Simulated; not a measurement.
# Propene (C3H6): small, medium and large basis sets

How large a basis does propene (C3H6) need? Two functionals and correlated methods are run in growing sets.

The runs use an electronic-structure code, Gaussian basis; one geometry, several basis sets.

The runs, in order: PBE0-D4/def2-SVP; ωB97M-V/def2-SVP; PBE0-D4/def2-QZVPP; ωB97M-V/def2-QZVPP; CCSD(T)/cc-pV(D+d)Z; CCSD(T)/cc-pV(T+d)Z; CCSD(T)/cc-pV(Q+d)Z; the functionals' def2-TZVPP values are taken from earlier runs.

## (1) The relaxed structure

The geometry comes from an earlier relaxation with PBE0-D4 in a triple-zeta def2 set; it is a stationary point, not always the lowest conformer.

SMILES `C=CC`, 9 atoms, charge 0, spin multiplicity 1.

Atoms are counted from 1 here; the program's logs count them from 0.

Bond lengths: C1–C2 1.325 Å, C1–H4 1.086 Å, C1–H5 1.084 Å, C2–C3 1.490 Å, C2–H6 1.089 Å, C3–H7 1.095 Å, C3–H8 1.095 Å, C3–H9 1.092 Å. Angles: C2–C1–H4 121.4°, C2–C1–H5 121.6°, H4–C1–H5 117.0°, C1–C2–C3 125.1°, C1–C2–H6 118.7°, C3–C2–H6 116.2°, C2–C3–H7 111.0°, C2–C3–H8 111.0°, C2–C3–H9 111.5°, H7–C3–H8 106.6°, H7–C3–H9 108.3°, H8–C3–H9 108.3°.

As a file:

```xyz
9
C3H6
C    -1.1294    0.5541   -0.5802
C     0.1576    0.2663   -0.4474
C     0.7449   -0.5436    0.6564
H    -1.8648    0.2027    0.1374
H    -1.4955    1.1498   -1.4082
H     0.8570    0.6415   -1.1923
H     1.2616   -1.4253    0.2643
H     1.4904    0.0334    1.2128
H    -0.0219   -0.8791    1.3573
```

## (2) PBE0-D4 in def2-SVP

in.yaml

```yaml
crystal:
  periodic: [false, false, false]
  atoms:
    - {symbol: C, position_ang: [-1.129371, 0.554148, -0.580230]}
    - {symbol: C, position_ang: [0.157576, 0.266310, -0.447366]}
    - {symbol: C, position_ang: [0.744870, -0.543551, 0.656402]}
    - {symbol: H, position_ang: [-1.864793, 0.202700, 0.137358]}
    - {symbol: H, position_ang: [-1.495508, 1.149819, -1.408246]}
    - {symbol: H, position_ang: [0.857045, 0.641533, -1.192333]}
    - {symbol: H, position_ang: [1.261630, -1.425291, 0.264329]}
    - {symbol: H, position_ang: [1.490403, 0.033403, 1.212752]}
    - {symbol: H, position_ang: [-0.021852, -0.879072, 1.357334]}
basis:
  gaussian: {orbitals: def2-SVP}
hamiltonian: {xc: pbe0, dispersion: d4}
output: {orbitals: {seedname: orbitals}}
```

Command:

```
> dft run in.yaml --threads 2 --pin off --events-out ev --progress --plain --max-ram 32768MiB --backend cpu
```

After this run come: ωB97M-V in def2-SVP; PBE0-D4 in def2-QZVPP; ωB97M-V in def2-QZVPP; CCSD(T) in cc-pV(D+d)Z; CCSD(T) in cc-pV(T+d)Z; CCSD(T) in cc-pV(Q+d)Z.

Before running them: what should the planned runs give, taken together? Wanted: MP2 correlation recovered, cc-pV(D+d)Z; MP2 correlation recovered, cc-pV(T+d)Z; MP2 correlation recovered, cc-pV(Q+d)Z; CCSD(T) limit from def2 sets; PBE0-D4: double and triple zeta above quadruple; ωB97M-V: double and triple zeta above quadruple.

As calculated:

| quantity | value |
| --- | --- |
| MP2 correlation recovered, cc-pV(D+d)Z | 74.1 % |
| MP2 correlation recovered, cc-pV(T+d)Z | 90.5 % |
| MP2 correlation recovered, cc-pV(Q+d)Z | 96.0 % |
| CCSD(T) limit from def2 sets (earlier runs) less the limit of this series | -1 meV |
| PBE0-D4: double and triple zeta above quadruple | 3.71, 0.19 eV |
| ωB97M-V: double and triple zeta above quadruple | 3.95, 0.18 eV |

For PBE0-D4 the step from double to triple zeta gains 3.53 eV and the next only 0.19 eV. In cc-pV(D+d)Z MP2 holds 74 % of its limit, in cc-pV(Q+d)Z 96 %, while Hartree-Fock is within 0.063 eV in the largest set. A limit from the def2 sets, made apart, differs by 1 meV, a least measure of the doubt on such a limit. These are total energies; as a rule much of such shifts cancels in differences, which this series doesn't test. The LUMO of ωB97M-V is positive and keeps falling with the basis (2.95 to 2.12 eV): an unbound level that the basis holds in place.

**Sources of the measured values.**

These values are infrared band positions of propene formed by reaction, either in the gas phase or isolated in solid argon.

In the gas phase, propene produced from 2-propanol over heated alumina absorbs at 3092, 1652 and 920 cm⁻¹, alongside acetone [3]. The first two fit the antisymmetric =CH₂ stretch and the C=C stretch, and are the clearest to compare. The 920 cm⁻¹ band is less selective, because the =CH₂ wag and a skeletal mode with C–C stretching character lie close together there.

In argon at 4 K, propene from the pyrolysis of 2-cyclopentenone shows bands at 998 and 1044 cm⁻¹, identified by their match with literature spectra [2]. They probably correspond to the vinyl C–H out-of-plane bend and a methyl rock.

A band at 1027 cm⁻¹, seen in argon at 3.5 K after 254 nm irradiation, was assigned to a CC wagging mode of propene [1]. This is unusual, since the vinyl wagging modes normally lie near 990 and 910 cm⁻¹, and the assignment is doubtful as a benchmark.

Harmonic calculations should lie above the observed fundamentals through anharmonicity, by roughly 4–5% for the C–H stretch and 2% for the C=C stretch.

Sources

[1] "The enol of isobutyric acid" (2024, doi:10.1039/d4cc01140f)
[2] "Thermal Decomposition of 2-Cyclopentenone" (2024, doi:10.1021/acs.jpca.4c05532)
[3] "Na-Influenced Bulk and Surface Properties of the So-Called Iota(ι)-Alumina: Spectroscopy and Microscopy Studies" (2021, doi:10.3389/fchem.2021.633877)

Time and hardware: 9 of the runs behind this (inputs of 9 atoms) took 0.45 to 27 s of wall time each (median 2.9 s), on 2 threads (processor not recorded), plus one NVIDIA H100 GPU for one of the runs. Among them: PBE0-D4/def2-SVP single point, 0.45 s on 2 threads; wB97M-V/def2-SVP single point, 1.3 s on 2 threads; CCSD(T)/cc-pV(D+d)Z single point, 2.3 s on 2 threads; wB97M-V/def2-TZVPP single point, 3.3 s on 2 threads; wB97M-V/def2-QZVPP single point, 6 s on 2 threads; CCSD(T)/cc-pV(T+d)Z single point, 27 s on 2 threads. The times give a sense of scale, and aren't a controlled comparison. Some GPUs were shared with other jobs. The program was a development build.
